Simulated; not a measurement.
RbCl (rock salt, Fm-3m), PBE (plane waves, PAW), all energies at zero smearing, with the estimated change up to a 700 eV cutoff added, with one set of potentials and settings (totals compare only within such a set). Cell of 2 atoms (1 Rb, 1 Cl): -4350.765 eV.

```tsv
element	reference phase	E (eV/atom)
Rb	Cmcm, 2 atoms in the cell	-3267.3525
Cl	Cmce, 4 atoms in the cell	-1079.4982
```

Formation energy per atom, worked out: (-4350.765 − 1×(-3267.3525) − 1×(-1079.4982))/2 = -1.957 eV/atom (-189 kJ per mol of atoms), at 0 K, without zero-point energy or fitted corrections.

Measured, for comparison: ΔH_f (eV/atom) -2.26 [room temperature; 298 K; as given in Yubo Zhang, Daniil A. Kitchaev, Julia Yang et al., npj Computational Materials (2018), doi:10.1038/s41524-018-0065-z] against -1.96. The calculation is for a static lattice.

Symmetry was held in the PBE relaxation; phonons on a q-mesh show no instability. The references are the lowest solids computed at this level, not always the standard phases (solids in place of the gases).

Potentials: the later of the program's two PAW sets.
